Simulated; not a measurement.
CsCl-type CsI, relaxed (plane waves) with several semilocal functionals. Each gives its own volume and its own zone-centre TO phonon frequency:

| level | V0 (Å³/atom) | zone-centre TO phonon frequency (cm⁻¹) | ln V0 | ln ω_TO |
|---|---|---|---|---|
| LDA | 42.644 | 68.35 | 3.7529 | 4.2246 |
| r²SCAN | 49.009 | 57.01 | 3.8920 | 4.0432 |
| PBE | 50.787 | 46.61 | 3.9276 | 3.8418 |

Fit a straight line to ln ω_TO against ln V0. What does it predict for PBEsol, whose volume is 45.789 Å³/atom?

With x = ln V0 and y = ln ω_TO: means 3.85750 and 4.03653; Σ(Δx Δy) = -0.03309, Σ(Δx²) = 0.01705, so the slope is -1.94. At x = 3.8240 the line gives y = 4.03653 + (-1.94) × (3.8240 − 3.85750) = 4.1015, or 60.43 cm⁻¹. The run with PBEsol gives 58.28 cm⁻¹, -3.6 % from the line. The rows used scatter about it by up to 7.6 %, while the largest value lies 47 % above the smallest.

Measured: 64 ± 2 cm⁻¹ (measured, temperature not stated, not corrected to a static lattice; as tabulated in Nardelli et al. (1994), arXiv:cond-mat/9408044).

The program's density-functional and Hartree–Fock values are scalar-relativistic unless marked +SOC, with PAW data made under PBE.

The program is a first-principles code.
